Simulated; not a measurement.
# The cluster PdBr₂: single points with varied inputs

Aim: run the cluster PdBr₂ under a spread of inputs, and see what each costs and gives.

The runs use an electronic-structure code, Gaussian basis; the settings change from run to run.

3 further runs of the same task are left out: 3 set aside as unsound or not needed.

### 1 The geometry

An earlier r2SCAN-D4 in a triple-zeta def2 set relaxation fixed the geometry. Pd takes a core potential in def2 sets; no spin-orbit term is included.

3 atoms, charge 0, spin multiplicity 1.

Atoms are counted from 1 here; the program's logs count them from 0.

Bond lengths: Pd1–Br2 2.300 Å, Pd1–Br3 2.300 Å. Angles: Br2–Pd1–Br3 97.4°.

Geometry (Å):

```tsv
atom	x (Å)	y (Å)	z (Å)
Pd1	-0.4676	0.1618	0.8828
Br2	-1.2982	-0.2837	-1.2157
Br3	1.7658	0.1218	0.3329
```

### 2 revPBE0/ANO-RCC-VTZP

Set apart from the defaults: multiplicity 3.

The input, in.yaml:

```yaml
crystal:
  periodic: [false, false, false]
  atoms:
    - {symbol: Pd, position_ang: [-0.467619, 0.161846, 0.882798]}
    - {symbol: Br, position_ang: [-1.298203, -0.283666, -1.215738]}
    - {symbol: Br, position_ang: [1.765822, 0.121821, 0.332940]}
basis:
  gaussian: {orbitals: ANO-RCC-VTZP}
magnetization: {spin_polarized: true, initial_magnetization: 2}
hamiltonian: {xc: {name: revPBE0}}
scf: {omitted_lower_state_checks: [starts]}
```

Launch:

```
$ dft run in.yaml --threads 2 --pin off --events-out ev --progress --plain --max-ram 4352MiB
```

What it wrote:

```text
Functional definition: revPBE0
  name "revPBE0"
  cite "Zhang & Yang, Phys. Rev. Lett. 80, 890 (1998) doi:10.1103/PhysRevLett.80.890"
  cite "Adamo & Barone, J. Chem. Phys. 110, 6158 (1999) doi:10.1063/1.478522"
  cite "Perdew, Burke & Ernzerhof, Phys. Rev. Lett. 77, 3865 (1996) doi:10.1103/PhysRevLett.77.3865"
  parameter a = 0.25
  parameter kappa = 1.245
  parameter beta = 0.06672455060314922
  exchange = (1 - a)*pbe_x(kappa = kappa, mu = beta*pi^2/3) + a*exact_x
  correlation = pbe_c(beta = beta)
these checks for a lower state are left out or cut short: starts
1156 factors; integrals over basis functions are off by at most 9.3e-4 eV
mean field evaluation 1: about -279111.3028 eV, gradient 4.4e1 eV
mean field evaluation 2: about -279020.0836 eV, gradient 1.7e2 eV
mean field evaluation 4: about -279117.4341 eV, gradient 9.3e0 eV
mean field evaluation 8: about -279117.7393 eV, gradient 3.0e-1 eV
mean field evaluation 16: about -279117.7657 eV, gradient 2.1e-3 eV
mean field evaluation 32: about -279117.7657 eV, gradient 1.2e-5 eV
mean field -279117.76572160 eV, -10257.3886974522 hartree, gradient 6.0e-6 eV, S^2 2.008292; 0 other end points of the search recorded, 0 dependent functions left out
reference -279117.76578511 eV, -10257.3886997862 hartree; 59, 57 occupied and 95, 97 virtual orbitals, 1156 factors
Total energy: -279117.76578511 eV, -10257.3886997862 hartree
Relativity: scalar
Checks for a lower state left out: starts
```

Wall time 27 s (2 threads of Intel Xeon Platinum 8488C, shared host); peak memory 0.82 GiB.

⟨S²⟩ 2.008.

### 3 HSE06/def2-SVP

Options: charge +1, multiplicity 2, atoms shaken by 0.03 Å, a point charge of -1.00 e beside it, D3(BJ) with three-body dispersion.

The input, in.yaml:

```yaml
crystal:
  periodic: [false, false, false]
  atoms:
    - {symbol: Pd, position_ang: [-0.460455, 0.186620, 0.856201]}
    - {symbol: Br, position_ang: [-1.277475, -0.283660, -1.221832]}
    - {symbol: Br, position_ang: [1.765767, 0.153147, 0.338848]}
basis:
  gaussian: {orbitals: def2-SVP, point_charges: [{charge: -1.00, position_ang: [4.919, -0.214, 0.738]}]}
total_charge: 1
magnetization: {spin_polarized: true, initial_magnetization: 1}
hamiltonian: {xc: {name: HSE06}, dispersion: d3bjatm}
scf: {omitted_lower_state_checks: [starts]}
```

Same command.

What it wrote, shortened:

```text
Functional definition: HSE06
  name "HSE06"
  cite "Heyd, Scuseria & Ernzerhof, J. Chem. Phys. 118, 8207 (2003) doi:10.1063/1.1564060"
  cite "Krukau, Vydrov, Izmaylov & Scuseria, J. Chem. Phys. 125, 224106 (2006) doi:10.1063/1.2404663"
  cite "Heyd & Scuseria, J. Chem. Phys. 120, 7274 (2004) doi:10.1063/1.1668634"
  cite "Ernzerhof & Perdew, J. Chem. Phys. 109, 3313 (1998) doi:10.1063/1.476928"
  cite "Perdew, Burke & Ernzerhof, Phys. Rev. Lett. 77, 3865 (1996) doi:10.1103/PhysRevLett.77.3865"
  parent pbe
[...]
  # The whole range is PBE's own exchange, as in plane waves. The composition of these papers is wPBEh.
[...]
939 factors; integrals over basis functions are off by at most 2.6e-4 eV
62 factors; integrals over basis functions are off by at most 1.7e-5 eV
[...]
mean field -143533.93090974 eV, -5274.7746701402 hartree, gradient 4.7e-6 eV, S^2 0.759972; 0 other end points of the search recorded, 0 dependent functions left out
reference -143533.93095598 eV, -5274.7746718394 hartree; 44, 43 occupied and 51, 52 virtual orbitals, 939 factors
Total energy: -143534.02674420 eV, -5274.7781919916 hartree
Checks for a lower state left out: starts
```

Run time: 7 s. Hardware: 2 threads of Intel Xeon Platinum 8488C, shared host.

⟨S²⟩ 0.760.

### 4 PBE/def2-mTZVP

This run has atoms shaken by 0.15 Å, finite nuclei, the search for lower states set to off.

The input, in.yaml:

```yaml
crystal:
  periodic: [false, false, false]
  atoms:
    - {symbol: Pd, position_ang: [-0.592461, 0.254703, 0.954310]}
    - {symbol: Br, position_ang: [-1.224539, -0.253990, -1.079219]}
    - {symbol: Br, position_ang: [1.725889, 0.248873, 0.353342]}
basis:
  gaussian: {orbitals: def2-mTZVP, nuclear_model: gaussian}
hamiltonian: {xc: {name: PBE}}
scf: {lower_state_search: off}
```

The command is unchanged.

What it wrote, shortened:

```text
Functional definition: PBE
  name "PBE"
  cite "Perdew, Burke & Ernzerhof, Phys. Rev. Lett. 77, 3865 (1996) doi:10.1103/PhysRevLett.77.3865"
  parent pbe
[...]
1091 factors; their error is unknown
[...]
mean field -143553.04568152 eV, -5275.4771250467 hartree, gradient 4.5e-6 eV, S^2 0.000000; 0 other end points of the search recorded, 0 dependent functions left out
reference -143553.04572205 eV, -5275.4771265360 hartree; 44, 44 occupied and 61, 61 virtual orbitals, 1091 factors
Total energy: -143553.04572205 eV, -5275.4771265360 hartree
Checks for a lower state left out: stability, starts, cluster_reference, orbital_swaps, neighbouring_geometries, increment
```

Run time: 0.8 s. Hardware: 2 threads of Intel Xeon Platinum 8488C, shared host.

### 5 SVWN5/def2-TZVPP

Options: a point charge of 0.50 e beside it.

The input, in.yaml:

```yaml
crystal:
  periodic: [false, false, false]
  atoms:
    - {symbol: Pd, position_ang: [-0.467619, 0.161846, 0.882798]}
    - {symbol: Br, position_ang: [-1.298203, -0.283666, -1.215738]}
    - {symbol: Br, position_ang: [1.765822, 0.121821, 0.332940]}
basis:
  gaussian: {orbitals: def2-TZVPP, point_charges: [{charge: 0.50, position_ang: [5.705, -0.778, -0.970]}]}
hamiltonian: {xc: {name: SVWN5}}
scf: {omitted_lower_state_checks: [starts]}
output: {forces: true}
```

Same command.

What it wrote, shortened:

```text
Functional definition: SVWN5
  name "SVWN5"
  cite "Dirac, Proc. Camb. Phil. Soc. 26, 376 (1930) doi:10.1017/S0305004100016108"
  cite "Slater, Phys. Rev. 81, 385 (1951) doi:10.1103/PhysRev.81.385"
  cite "Vosko, Wilk & Nusair, Can. J. Phys. 58, 1200 (1980) doi:10.1139/p80-159"
[...]
1111 factors; their error is unknown
[...]
mean field -143376.17913261 eV, -5268.9773992588 hartree, gradient 2.6e-5 eV, S^2 0.000000; 0 other end points of the search recorded, 0 dependent functions left out
[...]
reference -143376.17917039 eV, -5268.9774006469 hartree; 44, 44 occupied and 108, 108 virtual orbitals, 1111 factors
Total energy: -143376.17917039 eV, -5268.9774006469 hartree
Atom 0 at    -0.467619     0.161846     0.882798 Å, force     0.210203    -0.119485    -0.604871 eV/Å
Atom 1 at    -1.298203    -0.283666    -1.215738 Å, force     0.295272     0.112677     0.535323 eV/Å
Atom 2 at     1.765822     0.121821     0.332940 Å, force    -0.479058     0.009134     0.074113 eV/Å
Dipole moment:    -0.435528     0.084240     0.395800 e Å
Checks for a lower state left out: starts
```

Wall time 1.4 s (2 threads of Intel Xeon Platinum 8488C, shared host).

Largest force 0.651 eV/Å, dipole 2.86 D.

### 6 The runs in one table

```tsv
level	charge	multiplicity	geometry	functions	energy (eV)	time
revPBE0/ANO-RCC-VTZP	0	3	relaxed	154	-279117.766	27 s
HSE06/def2-SVP	1	2	shaken, point charge	95	-143534.027	7 s
PBE/def2-mTZVP	0	1	shaken	105	-143553.046	0.8 s
SVWN5/def2-TZVPP	0	1	relaxed, point charge	152	-143376.179	1.4 s
```

### 7 Summary of results

```
quantity                       value
    runs                           4
quickest       PBE/def2-mTZVP, 0.8 s
 slowest  revPBE0/ANO-RCC-VTZP, 27 s
```

**Reading.** The runs differ in state or geometry as well as level, so their energies can't be set against each other. Run time spans a factor of 33, from PBE/def2-mTZVP to revPBE0/ANO-RCC-VTZP. The jobs differ in tasks and options as well as level.
